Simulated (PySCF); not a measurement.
Published values to compare with (the computed states carry no symmetry labels, so the two lists aren't matched line by line):

| state | E (eV) | f | kind of transition | source |
| --- | --- | --- | --- | --- |
| 3A1(π→π*) | 3.44 |  | vertical absorption | [1] |
| 1A1(sCT, π→π*) | 3.59 |  | absorption maximum | [2] |
| 3A2(n→π*) | 3.79 |  | vertical absorption | [1] |
| 3B2(π→π*) | 3.80 |  | vertical absorption | [1] |
| 1A2(n→π*) | 4.00 |  | vertical absorption | [1] |
| 1A1(π→π*) | 4.39 |  | vertical absorption | [3] |
| 1A1(sCT, π→π*) | 4.40 |  | vertical absorption | [1] |
| 1B1(n→π*) | 4.51 |  | vertical absorption | [1] |
| 1B2(π→π*) | 4.51 |  | vertical absorption | [1] |

[1] computed, theoretical best estimate (aug-cc-pVTZ), gas; Loos, Jacquemin, substituted benzenes, arXiv:2401.13809 (2024)
[2] measured, solution, benzene; Loos, Jacquemin, substituted benzenes, arXiv:2401.13809 (2024)
[3] computed, theoretical best estimate (aug-cc-pVQZ), gas; Loos, Comin, Blase, Jacquemin, intramolecular charge-transfer excitations (2021), arXiv:2103.02947

Species: nitroaniline, C6H6N2O2.
SMILES: `Nc1ccc([N+](=O)[O-])cc1`

Method: TDDFT wB97X-D/def2-SVPD, vertical, gas phase, core orbitals frozen in the response (PySCF 2.14.0, density-fitted response routines). Geometry: PBE0-D3(BJ)/def2-SVP; no solvent, vibrations or thermal averaging. Torsions of this conformer, `[NH2:1][c:2]1[cH:3][cH:4][c:5]([N+:6](=[O:7])[O-:8])[cH:9][cH:10]1`: C4–C5–N6–O7 180°, H–N1–C2–C3 -170°, H–N1–C2–C3 -11°.

Computed singlets: 4.12 eV (f 0.000); 4.43 eV (f 0.390); 4.65 eV (f 0.000); 4.81 eV (f 0.005); 5.59 eV (f 0.077); 6.25 eV (f 0.001); 6.41 eV (f 0.007); 6.58 eV (f 0.154); 7.00 eV (f 0.562); 7.14 eV (f 0.000). Computed triplets (Tamm–Dancoff): 3.25, 3.62, 3.67, 4.19 eV.

**Question.** How does the lowest computed singlet compare with the best estimate listed for the lowest singlet (vertical absorption)?

**Answer.** 4.12 eV against 4.00 eV for 1A2(n→π*) [1]: a difference of +0.13 eV. Geometry and basis of the two calculations needn't be the same.

**Question.** How does the lowest computed triplet compare with the best estimate listed for the lowest triplet (vertical absorption)?

**Answer.** 3.25 eV against 3.44 eV for 3A1(π→π*) [1]: a difference of -0.19 eV. Geometry and basis of the two calculations needn't be the same.

A measured band maximum holds vibronic effects and, in solution, solvent shifts, so it needn't equal the vertical energy.

The vertical ionisation energy (ΔSCF) is 8.51 eV, 1.37 eV above S10.

Hardware: one thread, Arm Neoverse V1 (aarch64), shared host with 32 logical CPUs at a one-minute load of 17. Cost: 3.4 min of wall time, 1.4 GiB resident at most.
